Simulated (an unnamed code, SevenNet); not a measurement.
## How well does each level of theory give the bulk modulus B0 of zinc-blende AlSb?

Reference value: 58.2 GPa (measured, temperature not stated, no zero-point or thermal correction; as tabulated in Toher et al. (2017), arXiv:1611.05714).

Task: What do SevenNet-0, PBE, PBEsol-D3(BJ), r²SCAN, HSE06 give, and how far is each from the reference?

Result: 
```csv
level (code),value (GPa),cell (Å³/atom),difference (%)
SevenNet-0,49.9,30.23,-14.3
PBE (unnamed code),49.3,30.15,-15.3
PBEsol-D3(BJ) (unnamed code),57.9,28.30,-0.5
r²SCAN (unnamed code),55.7,29.46,-4.3
HSE06 (unnamed code),56.3,29.35,-3.3
```

The reference's temperature isn't stated, so close values are not ranked against it.

The measured value isn't corrected to a static lattice, so vibrations enter the comparison. A static lattice is as a rule stiffer than a warm one, by over a tenth in soft solids.  Each level is taken at its own relaxed cell. Cutoffs and k meshes differ between the levels. The unnamed code's density-functional and Hartree–Fock values are scalar-relativistic unless marked +SOC, with PAW data made under PBE.

Machine-learned potentials (SevenNet-0) are trained on DFT data: a solid inside that data is no test of them.

Differences are worked out from the printed values.

The unnamed code is a first-principles code.
